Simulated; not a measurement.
# AlBH₂ (singlet): correlated methods under varied settings at scale of all distances = 1.762

What do other methods and options give for AlBH₂ (singlet) at this geometry, and how long do they take?

Program: an electronic-structure code, Gaussian basis. Level of theory: the settings change from run to run. These are calculated values, not measurements.

10 further runs of the same task are left out: 8 that didn't finish, 2 set aside as unsound or not needed.

### Step 1. What is computed

The geometry derives from a PBE0/def2-TZVP stationary point (not a proven minimum). All distances are scaled together.

4 atoms, charge 0, spin multiplicity 1.

Atoms are counted from 1 here; the program's logs count them from 0.

No contacts short enough for the rule that draws bonds.

Geometry (Å):

```mol
AlBH2
  3D, bonds by distance, orders not assigned

  4  0  0  0  0  0  0  0  0  0999 V2000
    0.0000   -0.4169    2.5150 B   0  0
    0.0000    0.2050   -1.0520 Al  0  0
    0.0000    0.6463    4.3369 H   0  0
    0.0000   -1.6624   -3.1525 H   0  0
M  END
```

### Step 2. HF/6-31G

in.yaml

```yaml
crystal:
  periodic: [false, false, false]
  atoms:
    - {symbol: B, position_ang: [0.000000, -0.416854, 2.515021]}
    - {symbol: Al, position_ang: [0.000000, 0.204984, -1.051969]}
    - {symbol: H, position_ang: [0.000000, 0.646266, 4.336946]}
    - {symbol: H, position_ang: [0.000000, -1.662359, -3.152507]}
basis:
  gaussian: {orbitals: 6-31G, point_charges: [{charge: 0.50, position_ang: [4.873, -0.018, -0.902]}]}
magnetization: {spin_polarized: true, initial_magnetization: 0}
hamiltonian: {xc: hf}
scf: {lower_state_search: off}
output: {orbitals: {seedname: orbitals}}
```

The run is started by

```bash
dft run in.yaml --threads 1 --pin off --events-out ev --progress --plain --max-ram 2393MiB
```

The program printed, cut to the lines that bear on the results:

```text
Functional definition: HF
  name "HF"
  cite "Fock, Z. Phys. 61, 126 (1930) doi:10.1007/BF01340294"
  parent pbe
[...]
328 factors; integrals over basis functions are off by at most 2.1e-4 eV
[...]
mean field -7275.46801097 eV, -267.3685179140 hartree, gradient 7.2e-6 eV, S^2 0.000000; 0 other end points of the search recorded, 0 dependent functions left out
reference -7275.46801097 eV, -267.3685179140 hartree; 10, 10 occupied and 16, 16 virtual orbitals, 328 factors
Total energy: -7275.46801097 eV, -267.3685179140 hartree
Checks for a lower state left out: stability, starts, cluster_reference, orbital_swaps, neighbouring_geometries, increment
```

Run time: 0.15 s. Hardware: 1 thread of Arm Neoverse V1, shared host.

From the report: ⟨S²⟩ of the determinant 0.000 (pure singlet: 0.00).

### Step 3. HF/6-31G

Changes to in.yaml since step 2:

```diff
@@ -8,6 +8,5 @@
 basis:
-  gaussian: {orbitals: 6-31G, point_charges: [{charge: 0.50, position_ang: [4.873, -0.018, -0.902]}]}
+  gaussian: {orbitals: 6-31G, point_charges: [{charge: 0.50, position_ang: [4.504, -0.072, -0.179]}]}
 magnetization: {spin_polarized: true, initial_magnetization: 0}
 hamiltonian: {xc: hf}
-scf: {lower_state_search: off}
 output: {orbitals: {seedname: orbitals}}
```

Launched as before.

The program printed, cut to the lines that bear on the results:

```text
Functional definition: HF
  name "HF"
  cite "Fock, Z. Phys. 61, 126 (1930) doi:10.1007/BF01340294"
  parent pbe
[...]
328 factors; integrals over basis functions are off by at most 2.1e-4 eV
[...]
mean field -7276.32186327 eV, -267.3998964070 hartree, gradient 2.5e-6 eV, S^2 1.278093; 9 other end points of the search recorded, 0 dependent functions left out
reference -7276.32186327 eV, -267.3998964070 hartree; 10, 10 occupied and 16, 16 virtual orbitals, 328 factors
Total energy: -7276.32186327 eV, -267.3998964070 hartree
```

Run time: 0.84 s. Hardware: 1 thread of Arm Neoverse V1, shared host.

From the report: ⟨S²⟩ of the determinant 1.278 (pure singlet: 0.00). The determinant is far from a pure spin state, so its energy mixes those of several spin states (harmless only where they are near-degenerate, as at dissociation).

### Step 4. BCCD on UHF/6-31G

Changes to in.yaml since step 3:

```diff
@@ -8,5 +8,6 @@
 basis:
-  gaussian: {orbitals: 6-31G, point_charges: [{charge: 0.50, position_ang: [4.504, -0.072, -0.179]}]}
+  gaussian: {orbitals: 6-31G, fitting: {mean_field: def2-universal-jkfit}}
 magnetization: {spin_polarized: true, initial_magnetization: 0}
-hamiltonian: {xc: hf}
-output: {orbitals: {seedname: orbitals}}
+correlation: {method: bccd, electrons: valence}
+scf: {lower_state_search: light}
+output: {forces: true}
```

Same command.

The program printed:

```text
Functional definition: HF
  name "HF"
  cite "Fock, Z. Phys. 61, 126 (1930) doi:10.1007/BF01340294"
  parent pbe
  exchange = exact_x
  correlation = 0
239 factors; integrals over basis functions are off by at most 1.6e-1 eV
mean field evaluation 1: about -7272.8920 eV, gradient 1.1e1 eV
mean field evaluation 2: about -7275.4369 eV, gradient 3.2e0 eV
mean field evaluation 4: about -7275.5791 eV, gradient 1.1e-1 eV
mean field evaluation 8: about -7275.7482 eV, gradient 1.1e0 eV
mean field evaluation 16: about -7276.3474 eV, gradient 1.3e0 eV
mean field evaluation 32: about -7276.3970 eV, gradient 1.0e-1 eV
mean field evaluation 64: about -7275.5796 eV, gradient 3.7e-6 eV
mean field evaluation 96: about -7276.3952 eV, gradient 4.4e-4 eV
mean field evaluation 128: about -7274.6633 eV, gradient 7.8e0 eV
mean field evaluation 160: about -7276.0412 eV, gradient 2.5e-1 eV
mean field evaluation 192: about -7276.3900 eV, gradient 2.7e-1 eV
mean field evaluation 224: about -7276.4003 eV, gradient 5.3e-3 eV
mean field evaluation 256: about -7276.3946 eV, gradient 3.6e-2 eV
mean field evaluation 288: about -7275.8047 eV, gradient 5.4e-2 eV
mean field evaluation 320: about -7271.0961 eV, gradient 7.5e0 eV
mean field evaluation 352: about -7275.3436 eV, gradient 2.6e-4 eV
mean field evaluation 384: about -7273.3625 eV, gradient 1.6e0 eV
mean field evaluation 416: about -7275.5316 eV, gradient 3.0e-1 eV
mean field evaluation 448: about -7275.5717 eV, gradient 3.6e-1 eV
mean field evaluation 480: about -7274.3170 eV, gradient 1.4e-3 eV
mean field evaluation 512: about -7274.0856 eV, gradient 1.2e-1 eV
mean field evaluation 544: about -7276.3987 eV, gradient 7.7e-2 eV
mean field evaluation 576: about -7271.9880 eV, gradient 3.6e0 eV
mean field evaluation 608: about -7272.2061 eV, gradient 2.8e0 eV
mean field evaluation 640: about -7274.9694 eV, gradient 3.6e0 eV
mean field evaluation 672: about -7275.6035 eV, gradient 7.8e-2 eV
mean field evaluation 704: about -7275.6064 eV, gradient 6.2e-1 eV
mean field evaluation 736: about -7274.1234 eV, gradient 6.0e0 eV
mean field evaluation 768: about -7276.0121 eV, gradient 3.4e-6 eV
mean field -7276.40030086 eV, -267.4027789353 hartree, gradient 2.5e-6 eV, S^2 1.252023; 32 other end points of the search recorded, 0 dependent functions left out
determinant -7276.40030086 eV, -267.4027789353 hartree, with singles and doubles -7279.77003035 eV, -267.5266142100 hartree
determinant -7276.39519429 eV, -267.4025912723 hartree, with singles and doubles -7279.75677929 eV, -267.5261272425 hartree
determinant -7276.01211549 eV, -267.3885133862 hartree, with singles and doubles -7278.79903531 eV, -267.4909308005 hartree
determinant -7275.87673613 eV, -267.3835382863 hartree, with singles and doubles -7278.35795485 eV, -267.4747213925 hartree
determinant -7275.80548816 eV, -267.3809199717 hartree, with singles and doubles -7278.47651803 eV, -267.4790785089 hartree
determinant -7275.72537620 eV, -267.3779759117 hartree, with singles and doubles -7278.28227579 eV, -267.4719402385 hartree
determinant -7275.60294936 eV, -267.3734768081 hartree, with singles and doubles -7278.84718700 eV, -267.4927003424 hartree
determinant -7275.51372457 eV, -267.3701978575 hartree, with singles and doubles -7278.63728654 eV, -267.4849866426 hartree
determinant -7275.48630623 eV, -267.3691902521 hartree, with singles and doubles -7277.60213096 eV, -267.4469453769 hartree
determinant -7275.46104271 eV, -267.3682618349 hartree, with singles and doubles -7277.46272893 eV, -267.4418224467 hartree
determinant -7275.34355262 eV, -267.3639441538 hartree, with singles and doubles -7277.30244925 eV, -267.4359322773 hartree
determinant -7274.31701354 eV, -267.3262195383 hartree, with singles and doubles -7277.52394834 eV, -267.4440722184 hartree
determinant -7274.13526713 eV, -267.3195404811 hartree, with singles and doubles -7277.59881754 eV, -267.4468236109 hartree
determinant -7274.08101552 eV, -267.3175467711 hartree, with singles and doubles -7276.11325242 eV, -267.3922300996 hartree
determinant -7276.40030086 eV, -267.4027789353 hartree, with singles and doubles -7279.85716041 eV, -267.5298161807 hartree
determinant -7276.39519429 eV, -267.4025912723 hartree, with singles and doubles -7279.85913976 eV, -267.5298889204 hartree
determinant -7276.01211549 eV, -267.3885133862 hartree, with singles and doubles -7278.84536088 eV, -267.4926332336 hartree
determinant -7275.87673613 eV, -267.3835382863 hartree, with singles and doubles -7278.46165522 eV, -267.4785323107 hartree
determinant -7275.80548816 eV, -267.3809199717 hartree, with singles and doubles -7278.68127942 eV, -267.4866033512 hartree
determinant -7275.72537620 eV, -267.3779759117 hartree, with singles and doubles -7278.39368829 eV, -267.4760345723 hartree
determinant -7275.60294936 eV, -267.3734768081 hartree, with singles and doubles -7278.85218279 eV, -267.4928839344 hartree
determinant -7275.51372457 eV, -267.3701978575 hartree, with singles and doubles -7278.69603767 eV, -267.4871457069 hartree
determinant -7275.48630623 eV, -267.3691902521 hartree, with singles and doubles -7277.77067435 eV, -267.4531392322 hartree
determinant -7275.46104271 eV, -267.3682618349 hartree, with singles and doubles -7277.50982329 eV, -267.4435531326 hartree
determinant -7275.34355262 eV, -267.3639441538 hartree, with singles and doubles -7277.31948399 eV, -267.4365582924 hartree
determinant -7274.31701354 eV, -267.3262195383 hartree, with singles and doubles -7277.75163604 eV, -267.4524395873 hartree
determinant -7274.13526713 eV, -267.3195404811 hartree, with singles and doubles -7277.83661485 eV, -267.4555625011 hartree
determinant -7274.08101552 eV, -267.3175467711 hartree, with no singles and doubles
6 core orbitals not correlated: weight in the atoms' cores, before any rotation towards them, 1.000 or more for the frozen orbitals, at most 0.000 for the correlated occupied ones
reference -7276.40030086 eV, -267.4027789353 hartree; 4, 4 occupied and 16, 16 virtual orbitals, 239 factors
second order -1.45669986 eV of doubles, -0.00000000 eV of singles
cycle   1  -3.98318495 eV  change   -5.3e-1 eV  update   1.3e-1
cycle   2  -3.69483013 eV  change    2.9e-1 eV  update   6.3e-2
cycle   3  -3.50938025 eV  change    1.9e-1 eV  update   3.5e-2
cycle   4  -3.44479785 eV  change    6.5e-2 eV  update   1.9e-2
cycle   5  -3.43988357 eV  change    4.9e-3 eV  update   1.2e-2
cycle   6  -3.45296881 eV  change   -1.3e-2 eV  update   8.0e-3
cycle   7  -3.46182764 eV  change   -8.9e-3 eV  update   6.0e-3
cycle   8  -3.46915876 eV  change   -7.3e-3 eV  update   4.3e-3
cycle   9  -3.46978949 eV  change   -6.3e-4 eV  update   2.5e-3
cycle  10  -3.47033732 eV  change   -5.5e-4 eV  update   1.6e-3
cycle  11  -3.47149383 eV  change   -1.2e-3 eV  update   1.1e-3
cycle  12  -3.47197270 eV  change   -4.8e-4 eV  update   8.7e-4
cycle  13  -3.47170301 eV  change    2.7e-4 eV  update   7.4e-4
cycle  14  -3.47155209 eV  change    1.5e-4 eV  update   5.9e-4
cycle  15  -3.47200318 eV  change   -4.5e-4 eV  update   4.0e-4
cycle  16  -3.47249499 eV  change   -4.9e-4 eV  update   2.4e-4
cycle  17  -3.47247790 eV  change    1.7e-5 eV  update   1.3e-4
cycle  18  -3.47225624 eV  change    2.2e-4 eV  update   8.3e-5
cycle  19  -3.47212682 eV  change    1.3e-4 eV  update   5.2e-5
cycle  20  -3.47212184 eV  change    5.0e-6 eV  update   3.5e-5
cycle  21  -3.47216342 eV  change   -4.2e-5 eV  update   2.6e-5
cycle  22  -3.47220863 eV  change   -4.5e-5 eV  update   1.8e-5
cycle  23  -3.47222197 eV  change   -1.3e-5 eV  update   1.2e-5
cycle  24  -3.47221966 eV  change    2.3e-6 eV  update   8.0e-6
cycle  25  -3.47221559 eV  change    4.1e-6 eV  update   5.4e-6
cycle  26  -3.47221069 eV  change    4.9e-6 eV  update   3.1e-6
cycle  27  -3.47220903 eV  change    1.7e-6 eV  update   2.1e-6
cycle  28  -3.47220787 eV  change    1.2e-6 eV  update   1.5e-6
cycle  29  -3.47220710 eV  change    7.8e-7 eV  update   1.0e-6
cycle  30  -3.47220664 eV  change    4.5e-7 eV  update   7.4e-7
cycle  31  -3.47220702 eV  change   -3.8e-7 eV  update   5.7e-7
cycle  32  -3.47220749 eV  change   -4.6e-7 eV  update   4.7e-7
cycle  33  -3.47220770 eV  change   -2.2e-7 eV  update   3.4e-7
cycle  34  -3.47220789 eV  change   -1.9e-7 eV  update   2.3e-7
cycle  35  -3.47220766 eV  change    2.3e-7 eV  update   1.8e-7
cycle  36  -3.47220782 eV  change   -1.6e-7 eV  update   1.4e-7
cycle  37  -3.47220759 eV  change    2.3e-7 eV  update   1.4e-7
cycle   1  -3.47220765 eV  update   2.1e-7
cycle   2  -3.47220763 eV  change    1.7e-8 eV  update   1.2e-7
cycle   3  -3.47220764 eV  change  -9.2e-10 eV  update   1.0e-7
cycle   4  -3.47220763 eV  change    9.2e-9 eV  update   8.4e-8
cycle   5  -3.47220765 eV  change   -2.0e-8 eV  update   6.7e-8
the calculation of the forces begins
Total energy: -7279.87250851 eV, -267.5303802128 hartree
Atom 0 at     0.000000    -0.416854     2.515021 Å, force     0.000000     1.034607     1.811418 eV/Å
Atom 1 at     0.000000     0.204984    -1.051969 Å, force     0.000000    -0.856252    -1.012825 eV/Å
Atom 2 at     0.000000     0.646266     4.336946 Å, force    -0.000000    -1.058319    -1.830526 eV/Å
Atom 3 at     0.000000    -1.662359    -3.152507 Å, force    -0.000000     0.879965     1.031933 eV/Å
Dipole moment:    -0.000000     0.238222     0.282644 e Å
```

Run time: 9 s. Hardware: 1 thread of Arm Neoverse V1, shared host.

From the report: ⟨S²⟩ of the determinant 1.252 (pure singlet: 0.00); correlation -3.4722 eV; largest double amplitude 0.17. The determinant is far from a pure spin state, so its energy mixes those of several spin states (harmless only where they are near-degenerate, as at dissociation).

### Step 5. CCSD on RHF/6-31G

in.yaml

```yaml
crystal:
  periodic: [false, false, false]
  atoms:
    - {symbol: B, position_ang: [0.000000, -0.416854, 2.515021]}
    - {symbol: Al, position_ang: [0.000000, 0.204984, -1.051969]}
    - {symbol: H, position_ang: [0.000000, 0.646266, 4.336946]}
    - {symbol: H, position_ang: [0.000000, -1.662359, -3.152507]}
basis:
  gaussian: {orbitals: 6-31G}
magnetization: {spin_polarized: false}
correlation: {method: ccsd, electrons: outside_noble_gas}
```

The command is unchanged.

The program printed, cut to the lines that bear on the results:

```text
Functional definition: HF
  name "HF"
  cite "Fock, Z. Phys. 61, 126 (1930) doi:10.1007/BF01340294"
  parent pbe
[...]
328 factors; integrals over basis functions are off by at most 2.1e-4 eV
[...]
mean field -7275.57786107 eV, -267.3725548306 hartree, gradient 5.4e-6 eV, S^2 0.000000; 8 other end points of the search recorded, 0 dependent functions left out; unrestricted orbitals would lower it
[...]
6 core orbitals not correlated: weight in the atoms' cores, before any rotation towards them, 1.000 or more for the frozen orbitals, at most 0.000 for the correlated occupied ones
reference -7275.57786107 eV, -267.3725548306 hartree; 4, 4 occupied and 16, 16 virtual orbitals, 328 factors
second order -2.49547936 eV of doubles, -0.00000000 eV of singles
cycle   1  -4.30365551 eV  change    7.1e-4 eV  update   2.3e-3
[...]
cycle  13  -4.30312038 eV  change   -2.2e-6 eV  update   2.2e-6
Total energy: -7279.88098145 eV, -267.5306915876 hartree
```

Run time: 0.48 s. Hardware: 1 thread of Arm Neoverse V1, shared host.

From the report: correlation -4.3031 eV; T1 0.042; largest double amplitude 0.17.

### Step 6. CCSDT(Q) on UHF/6-31G

Changes to in.yaml since step 5:

```diff
@@ -9,3 +9,4 @@
   gaussian: {orbitals: 6-31G}
-magnetization: {spin_polarized: false}
-correlation: {method: ccsd, electrons: outside_noble_gas}
+magnetization: {spin_polarized: true, initial_magnetization: 0}
+correlation: {method: ccsdt_q, electrons: outside_noble_gas}
+scf: {omitted_lower_state_checks: [cluster_reference]}
```

Launched as before.

The program printed, cut to the lines that bear on the results:

```text
Functional definition: HF
  name "HF"
  cite "Fock, Z. Phys. 61, 126 (1930) doi:10.1007/BF01340294"
  parent pbe
[...]
548 factors; integrals over basis functions are off by at most 1.4e-7 eV
[...]
mean field -7276.40023975 eV, -267.4027766895 hartree, gradient 1.6e-6 eV, S^2 1.252509; 21 other end points of the search recorded, 0 dependent functions left out
[...]
reference -7276.40023975 eV, -267.4027766895 hartree; 4, 4 occupied and 16, 16 virtual orbitals, 548 factors
second order -1.45665681 eV of doubles, -0.00000000 eV of singles
cycle   1  -2.04881096 eV  change   -5.9e-1 eV  update   1.1e-1
[...]
cycle  41  -3.57935002 eV  change   -3.0e-7 eV  update   5.6e-7
perturbative correction -0.00581359 eV, -0.0002136454 hartree
Total energy: -7279.98540336 eV, -267.5345290220 hartree
Checks for a lower state left out: cluster_reference
```

Wall time 3.7 s (1 thread of Arm Neoverse V1, shared host).

From the report: ⟨S²⟩ of the determinant 1.253 (pure singlet: 0.00); correlation -3.5852 eV; T1 0.157; largest double amplitude 0.25. The determinant is far from a pure spin state, so its energy mixes those of several spin states (harmless only where they are near-degenerate, as at dissociation).

### Step 7. CISDT/6-31G

in.yaml

```yaml
crystal:
  periodic: [false, false, false]
  atoms:
    - {symbol: B, position_ang: [0.000000, -0.416854, 2.515021]}
    - {symbol: Al, position_ang: [0.000000, 0.204984, -1.051969]}
    - {symbol: H, position_ang: [0.000000, 0.646266, 4.336946]}
    - {symbol: H, position_ang: [0.000000, -1.662359, -3.152507]}
basis:
  gaussian: {orbitals: 6-31G, point_charges: [{charge: 1.00, position_ang: [4.801, -0.221, -0.407]}]}
correlation: {active_space: {ras: {orbitals: [4, 0, 16], electrons: 8, max_holes: 3, max_particles: 3}, fixed_orbitals: true}}
accuracy: high
output: {forces: true}
```

Same command.

The program printed, cut to the lines that bear on the results:

```text
Functional definition: HF
  name "HF"
  cite "Fock, Z. Phys. 61, 126 (1930) doi:10.1007/BF01340294"
  parent pbe
[...]
566 factors; integrals over basis functions are off by at most 2.9e-9 eV
[...]
mean field -7275.37582998 eV, -267.3651303248 hartree, gradient 8.5e-8 eV, S^2 0.000000; 2 other end points of the search recorded, 0 dependent functions left out
[...]
Total energy: -7279.18641343 eV, -267.5051666837 hartree
Atom 0 at     0.000000    -0.416854     2.515021 Å, force    -0.019627     1.255346     2.110327 eV/Å
Atom 1 at     0.000000     0.204984    -1.051969 Å, force    -0.102228    -1.030663    -1.164728 eV/Å
Atom 2 at     0.000000     0.646266     4.336946 Å, force     0.000368    -1.267517    -2.175470 eV/Å
Atom 3 at     0.000000    -1.662359    -3.152507 Å, force     0.067823     1.071399     1.266505 eV/Å
Dipole moment:    -0.220944     0.292296     0.384381 e Å
```

It took 1.7 s on 1 thread of Arm Neoverse V1, shared host.

From the report: 102,305 determinants.

[end of part 1 of 3]
